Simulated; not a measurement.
# C₃H₄FN: one molecule under many settings, part 2 of 2

Gaussian basis; the settings change from run to run. The steps go on from the part before.

**7. revPBE0/def2-SVPD**

Options: D3(BJ) dispersion, high accuracy.

Input file in.yaml:

```yaml
crystal:
  periodic: [false, false, false]
  atoms:
    - {symbol: C, position_ang: [0.035570, -1.166510, -0.585002]}
    - {symbol: C, position_ang: [0.565853, 0.083565, 0.003084]}
    - {symbol: F, position_ang: [1.911741, 0.126458, 0.145955]}
    - {symbol: C, position_ang: [-0.140674, 1.111091, 0.405641]}
    - {symbol: N, position_ang: [-0.813595, 2.107090, 0.638103]}
    - {symbol: H, position_ang: [-1.050364, -1.115827, -0.667719]}
    - {symbol: H, position_ang: [0.298505, -2.030041, 0.033276]}
    - {symbol: H, position_ang: [0.452002, -1.323698, -1.584546]}
    - {symbol: H, position_ang: [-1.170439, 2.161672, 1.594207]}
basis:
  gaussian: {orbitals: def2-SVPD}
hamiltonian: {xc: {name: revPBE0}, dispersion: d3bj}
accuracy: high
output: {forces: true}
```

Run with:

```bash
dft run in.yaml --threads 2 --pin off --events-out ev --progress --plain --max-ram 4352MiB
```

Standard output:

```text
Functional definition: revPBE0
  name "revPBE0"
  cite "Zhang & Yang, Phys. Rev. Lett. 80, 890 (1998) doi:10.1103/PhysRevLett.80.890"
  cite "Adamo & Barone, J. Chem. Phys. 110, 6158 (1999) doi:10.1063/1.478522"
  cite "Perdew, Burke & Ernzerhof, Phys. Rev. Lett. 77, 3865 (1996) doi:10.1103/PhysRevLett.77.3865"
  parameter a = 0.25
  parameter kappa = 1.245
  parameter beta = 0.06672455060314922
  exchange = (1 - a)*pbe_x(kappa = kappa, mu = beta*pi^2/3) + a*exact_x
  correlation = pbe_c(beta = beta)
2747 factors; integrals over basis functions are off by at most 3.3e-9 eV
mean field evaluation 1: about -7368.0523 eV, gradient 4.5e1 eV
mean field evaluation 2: about -7367.1055 eV, gradient 5.0e1 eV
mean field evaluation 4: about -7372.4934 eV, gradient 2.1e0 eV
mean field evaluation 8: about -7372.7086 eV, gradient 4.4e-1 eV
mean field evaluation 16: about -7372.7090 eV, gradient 1.2e-4 eV
mean field -7372.70904154 eV, -270.9420598748 hartree, gradient 4.5e-8 eV, S^2 0.000000; 0 other end points of the search recorded, 0 dependent functions left out
the calculation of the forces begins
reference -7372.70904537 eV, -270.9420600156 hartree; 19, 19 occupied and 116, 116 virtual orbitals, 2747 factors
Total energy: -7373.04091560 eV, -270.9542560217 hartree
Atom 0 at     0.035570    -1.166510    -0.585002 Å, force     0.012288    -0.024848    -0.008997 eV/Å
Atom 1 at     0.565853     0.083565     0.003084 Å, force     0.235221    -0.371231    -0.143613 eV/Å
Atom 2 at     1.911741     0.126458     0.145955 Å, force     0.247130     0.015876     0.030539 eV/Å
Atom 3 at    -0.140674     1.111091     0.405641 Å, force    -0.028085     0.106419     0.049850 eV/Å
Atom 4 at    -0.813595     2.107090     0.638103 Å, force    -0.299189     0.439661     0.096005 eV/Å
Atom 5 at    -1.050364    -1.115827    -0.667719 Å, force    -0.239758     0.008578    -0.018595 eV/Å
Atom 6 at     0.298505    -2.030041     0.033276 Å, force     0.049988    -0.197605     0.135627 eV/Å
Atom 7 at     0.452002    -1.323698    -1.584546 Å, force     0.085688    -0.037511    -0.224426 eV/Å
Atom 8 at    -1.170439     2.161672     1.594207 Å, force    -0.063284     0.060660     0.083610 eV/Å
Dipole moment:    -0.305739    -0.280878     0.161528 e Å
```

Wall time 9 s (2 threads of Arm Neoverse V2, shared host); peak memory 0.56 GiB.

Largest force 0.540 eV/Å, dipole 2.14 D.

**8. PBE0/aug-cc-pVTZ**

This run has a grid of angular degree 23.

in.yaml: that of step 7 with these lines changed.

```diff
@@ -13,5 +13,4 @@
 basis:
-  gaussian: {orbitals: def2-SVPD}
-hamiltonian: {xc: {name: revPBE0}, dispersion: d3bj}
-accuracy: high
+  gaussian: {orbitals: aug-cc-pVTZ, final_grid: {core_spheres: 8, valence_spheres: 7, degree: 23}}
+hamiltonian: {xc: {name: PBE0}}
 output: {forces: true}
```

Launched as before.

Standard output:

```text
Functional definition: PBE0
  name "PBE0"
  cite "Adamo & Barone, J. Chem. Phys. 110, 6158 (1999) doi:10.1063/1.478522"
  cite "Perdew, Burke & Ernzerhof, Phys. Rev. Lett. 77, 3865 (1996) doi:10.1103/PhysRevLett.77.3865"
  parent pbe
  parameter a = 0.25
  parameter kappa = 0.804
  parameter beta = 0.06672455060314922
  exchange = (1 - a)*pbe_x(kappa = kappa, mu = beta*pi^2/3) + a*exact_x
  correlation = pbe_c(beta = beta)
1263 factors; their error is unknown
mean field evaluation 1: about -7368.6462 eV, gradient 5.9e1 eV
mean field evaluation 2: about -7367.8163 eV, gradient 6.0e1 eV
mean field evaluation 4: about -7375.8052 eV, gradient 4.1e0 eV
mean field evaluation 8: about -7375.8231 eV, gradient 3.5e-1 eV
mean field evaluation 16: about -7375.8233 eV, gradient 1.5e-5 eV
mean field -7375.82327900 eV, -271.0565059907 hartree, gradient 1.5e-5 eV, S^2 0.000000; 0 other end points of the search recorded, 0 dependent functions left out
the calculation of the forces begins
reference -7375.82332188 eV, -271.0565075666 hartree; 19, 19 occupied and 303, 303 virtual orbitals, 1263 factors
Total energy: -7375.82332188 eV, -271.0565075666 hartree
Atom 0 at     0.035570    -1.166510    -0.585002 Å, force    -0.001906    -0.042502    -0.020057 eV/Å
Atom 1 at     0.565853     0.083565     0.003084 Å, force    -0.056422     0.011522    -0.007203 eV/Å
Atom 2 at     1.911741     0.126458     0.145955 Å, force     0.039687     0.007920     0.006402 eV/Å
Atom 3 at    -0.140674     1.111091     0.405641 Å, force     0.030080    -0.028266     0.004003 eV/Å
Atom 4 at    -0.813595     2.107090     0.638103 Å, force    -0.025434     0.022674     0.043306 eV/Å
Atom 5 at    -1.050364    -1.115827    -0.667719 Å, force     0.023986    -0.002840     0.001251 eV/Å
Atom 6 at     0.298505    -2.030041     0.033276 Å, force    -0.009452     0.021714    -0.010740 eV/Å
Atom 7 at     0.452002    -1.323698    -1.584546 Å, force    -0.011563     0.006301     0.021751 eV/Å
Atom 8 at    -1.170439     2.161672     1.594207 Å, force     0.011026     0.003476    -0.038712 eV/Å
Dipole moment:    -0.293634    -0.290936     0.157674 e Å
```

Run time: 8 s. Hardware: 2 threads of Arm Neoverse V2, shared host; peak memory 1 GiB.

Largest force 0.058 eV/Å, dipole 2.12 D.

**9. HF/x2c-TZVPPall**

Set apart from the defaults: finite nuclei, a point charge of 1.00 e beside it, the search for lower states set to off.

in.yaml: that of step 8 with these lines changed.

```diff
@@ -13,4 +13,5 @@
 basis:
-  gaussian: {orbitals: aug-cc-pVTZ, final_grid: {core_spheres: 8, valence_spheres: 7, degree: 23}}
-hamiltonian: {xc: {name: PBE0}}
+  gaussian: {orbitals: x2c-TZVPPall, nuclear_model: gaussian, point_charges: [{charge: 1.00, position_ang: [5.119, 0.107, 0.068]}]}
+hamiltonian: {xc: {name: HF}}
+scf: {lower_state_search: off}
 output: {forces: true}
```

Launched as before.

Standard output:

```text
Functional definition: HF
  name "HF"
  cite "Fock, Z. Phys. 61, 126 (1930) doi:10.1007/BF01340294"
  parent pbe
  exchange = exact_x
  correlation = 0
these checks for a lower state are left out or cut short: stability, starts, cluster_reference, orbital_swaps, neighbouring_geometries, increment
1314 factors; their error is unknown
mean field evaluation 1: about -7345.1325 eV, gradient 3.4e1 eV
mean field evaluation 2: about -7347.3991 eV, gradient 1.5e1 eV
mean field evaluation 4: about -7347.8658 eV, gradient 1.5e0 eV
mean field evaluation 8: about -7347.8744 eV, gradient 8.5e-2 eV
mean field evaluation 16: about -7345.2749 eV, gradient 3.3e1 eV
mean field -7348.00664372 eV, -270.0342634988 hartree, gradient 1.8e-6 eV, S^2 0.000000; 0 other end points of the search recorded, 0 dependent functions left out
the calculation of the forces begins
reference -7348.00664372 eV, -270.0342634988 hartree; 19, 19 occupied and 192, 192 virtual orbitals, 1314 factors
Total energy: -7348.00664372 eV, -270.0342634988 hartree
Relativity: scalar
Atom 0 at     0.035570    -1.166510    -0.585002 Å, force    -0.032380    -0.553877    -0.234574 eV/Å
Atom 1 at     0.565853     0.083565     0.003084 Å, force    -0.903745     0.840960     0.365011 eV/Å
Atom 2 at     1.911741     0.126458     0.145955 Å, force     0.372020     0.031089     0.027835 eV/Å
Atom 3 at    -0.140674     1.111091     0.405641 Å, force    -0.235158     0.784631    -0.016546 eV/Å
Atom 4 at    -0.813595     2.107090     0.638103 Å, force     0.722826    -1.355144     0.429522 eV/Å
Atom 5 at    -1.050364    -1.115827    -0.667719 Å, force     0.387869     0.004713     0.036900 eV/Å
Atom 6 at     0.298505    -2.030041     0.033276 Å, force    -0.119201     0.258234    -0.194266 eV/Å
Atom 7 at     0.452002    -1.323698    -1.584546 Å, force    -0.168393     0.038657     0.293900 eV/Å
Atom 8 at    -1.170439     2.161672     1.594207 Å, force     0.234683    -0.069581    -0.712223 eV/Å
Dipole moment:    -0.568520    -0.254153     0.198280 e Å
Checks for a lower state left out: stability, starts, cluster_reference, orbital_swaps, neighbouring_geometries, increment
```

Run time: 3 s. Hardware: 2 threads of Arm Neoverse V2, shared host.

Largest force 1.595 eV/Å, dipole 3.14 D.

**10. r2SCAN/ANO-RCC-VTZP**

This run has charge +1, multiplicity 2, finite nuclei, high accuracy.

in.yaml: that of step 9 with these lines changed.

```diff
@@ -13,5 +13,6 @@
 basis:
-  gaussian: {orbitals: x2c-TZVPPall, nuclear_model: gaussian, point_charges: [{charge: 1.00, position_ang: [5.119, 0.107, 0.068]}]}
-hamiltonian: {xc: {name: HF}}
-scf: {lower_state_search: off}
-output: {forces: true}
+  gaussian: {orbitals: ANO-RCC-VTZP, nuclear_model: gaussian}
+total_charge: 1
+magnetization: {spin_polarized: true, initial_magnetization: 1}
+hamiltonian: {xc: {name: r2SCAN}}
+accuracy: high
```

Launched as before.

Standard output:

```text
Functional definition: r2SCAN
  name "r2SCAN"
  cite "Furness, Kaplan, Ning, Perdew & Sun, J. Phys. Chem. Lett. 11, 8208 (2020) doi:10.1021/acs.jpclett.0c02405"
  cite "Furness, Kaplan, Ning, Perdew & Sun, J. Phys. Chem. Lett. 11, 9248 (2020) doi:10.1021/acs.jpclett.0c03077"
  parent r2scan
  parameter k0 = 0.174
  parameter k1 = 0.065
  parameter a1 = 4.9479
  exchange = r2scan_x(k0 = k0, k1 = k1, a1 = a1)
  correlation = r2scan_c
3930 factors; integrals over basis functions are off by at most 2.7e-9 eV
mean field evaluation 1: about -7365.8412 eV, gradient 5.3e1 eV
mean field evaluation 2: about -7362.1506 eV, gradient 6.1e1 eV
mean field evaluation 4: about -7376.1873 eV, gradient 7.1e0 eV
mean field evaluation 8: about -7376.4246 eV, gradient 3.2e-1 eV
mean field evaluation 16: about -7376.4251 eV, gradient 1.9e-3 eV
mean field evaluation 32: about -7376.4251 eV, gradient 5.5e-8 eV
mean field -7376.42508291 eV, -271.0786218763 hartree, gradient 5.5e-8 eV, S^2 0.755762; 0 other end points of the search recorded, 0 dependent functions left out
reference -7376.42508712 eV, -271.0786220311 hartree; 19, 18 occupied and 187, 188 virtual orbitals, 3930 factors
Total energy: -7376.42508712 eV, -271.0786220311 hartree
Relativity: scalar
```

Run time: 1.8 min. Hardware: 2 threads of Arm Neoverse V2, shared host; peak memory 1.5 GiB.

⟨S²⟩ 0.756.

**11. The runs in one table**

| level | charge | multiplicity | geometry | functions | energy (eV) | time |
| --- | --- | --- | --- | --- | --- | --- |
| wB97X-V/def2-TZVPP | 0 | 3 | relaxed | 211 | -7378.640 | 11 s |
| r2SCAN/aug-pcseg-2 | 0 | 1 | relaxed | 322 | -7380.291 | 13 s |
| B2GP-PLYP/ANO-RCC-VTZP | 0 | 1 | shaken | 206 | -7377.378 | 33 s |
| r2SCAN/def2-mTZVPP | 1 | 2 | relaxed | 125 | -7371.439 | 6 s |
| rPW86-PBE/aug-cc-pVDZ | 0 | 1 | shaken | 151 | -7395.578 | 4.5 s |
| revPBE0/def2-SVPD | 0 | 1 | relaxed | 135 | -7373.041 | 9 s |
| PBE0/aug-cc-pVTZ | 0 | 1 | relaxed | 322 | -7375.823 | 8 s |
| HF/x2c-TZVPPall | 0 | 1 | relaxed, point charge | 211 | -7348.007 | 3 s |
| r2SCAN/ANO-RCC-VTZP | 1 | 2 | relaxed | 206 | -7376.425 | 1.8 min |

**12. Results**

The summary covers parts 1 to 2.

| quantity | value |
| --- | --- |
| runs | 9 |
| quickest | HF/x2c-TZVPPall, 3 s |
| slowest | r2SCAN/ANO-RCC-VTZP, 1.8 min |
| spread of total energies, same state and geometry | 7.3 eV |
| dipole, same state and geometry | 2.08 to 2.14 D |

**Reading.** r2SCAN/ANO-RCC-VTZP took 37 times as long as HF/x2c-TZVPPall. The jobs differ in tasks and options as well as level. The totals spread over 7 eV; they can't be compared across methods or bases. At the PBE0-D4/def2-TZVP geometry and in the same state, runs without warnings or point charges leave forces up to 0.54 eV/Å (revPBE0/def2-SVPD), against 10.6 eV/Å where the atoms were moved. At that geometry and state the dipole changes by 3 % between the lowest and highest value.
